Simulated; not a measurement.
# Bulk modulus B0 of some bcc solids

Method: PBE-D3(BJ) (plane waves, PAW). References are measured values corrected to a static lattice.

Values in GPa.

| solid | reference | PBE-D3(BJ) | error (%) |
|---|---|---|---|
| bcc W | 312 (300–328) | 318 | +1.9 |
| bcc Cs | 2.11 (2.11–2.35) | 2.16 | +2.4 |
| bcc Mo | 265 (265–278) | 276 | +4.2 |
| bcc Ta | 198 | 206 | +4.0 |
| bcc Fe | 174 | 212 | +22 |
| bcc K | 3.75 | 4.15 | +10.7 |

Over these 6 solids the mean error is +7.5 %, the mean absolute error 7.5 % (median 4.1 %), and the worst case bcc Fe at +22 %; the value is above the chosen reference in 6 of 6 cases, but for bcc W, Cs and Mo it lies within the range of the sources, so the sign of their errors isn't settled.

All these references are brought to a static lattice.

Spin–orbit coupling is left out, also for the solids with elements from indium on (bcc W, bcc Cs, bcc Ta); its size isn't shown.

Brackets give the range of the sources taken for a reference, where it is wide; it can hold other temperatures.

Differences are worked out from the printed values.

Each level is taken at its own relaxed cell. The program's density-functional and Hartree–Fock values are scalar-relativistic unless marked +SOC, with PAW data made under PBE.

The program's runs of these crystals have no spin polarisation, but for bcc Fe.

Density-functional runs with spin start from parallel moments for bcc Fe.

Not in this set, of the bcc solids with a reference value in our tables and a result at some level: 5 for no value at PBE-D3(BJ) (not run, a failed fit, an unstable or unbound cell, or a value held back for tests); 2 for sources at odds. These can be a level's best or worst cases. Solids without a released value at any level aren't counted. Layered and molecular crystals are counted apart. The metals Ce to Yb are counted apart.

References as tabulated in Levämäki et al. (2014), arXiv:1402.3671; doi:10.1021/acs.jctc.3c00612.

The program is a quantum-chemistry and plane-wave code.
